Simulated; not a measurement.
fcc Au was calculated with PBEsol (PAW).

Run with plane-wave cutoff 520 eV, 24×24×24 k mesh, Fermi–Dirac smearing 0.05 eV, scalar-relativistic PAW data made under PBE.

A third-order Birch–Murnaghan fit to the energies gives V0 = 17.014 Å³/atom, B0 = 174 GPa, B′ = 5.8.

```tsv
V (Å³/atom)	P (GPa)
15.994	…
16.335	8.00
16.675	3.73
17.015	-0.01
17.356	…
17.696	-6.11
18.036	-8.58
```

Task: Estimate the withheld pressures from this fit; the answers are the runs' own values.

Result: 
- 15.994, P (GPa): 12.90
- 17.356, P (GPa): -3.27

The formula P = (3/2) B0 (x^(7/3) − x^(5/3)) [1 + (3/4)(B′ − 4)(x^(2/3) − 1)] with x = V0/V meets the computed pressures within 0.04 GPa when these rounded values are put in.

Measured, for comparison: bulk modulus 182 GPa (0 K value with the zero-point phonon effect removed, sources range from 175 to 182; as tabulated in Mejia-Rodriguez and Trickey (2018), arXiv:1807.09216); equilibrium volume per atom 16.76 Å³/atom (static lattice: zero-point anharmonic expansion removed; as tabulated in Mejia-Rodriguez and Trickey (2018), arXiv:1807.09216). Computed less measured: bulk modulus -4.4 % (-0.6 % to -4.4 % over the range), equilibrium volume per atom +1.5 %.

Spin–orbit coupling is not included; it can shift volumes and moduli of such heavy elements.

Static lattice: no zero-point or thermal effects.

The program is a first-principles code.
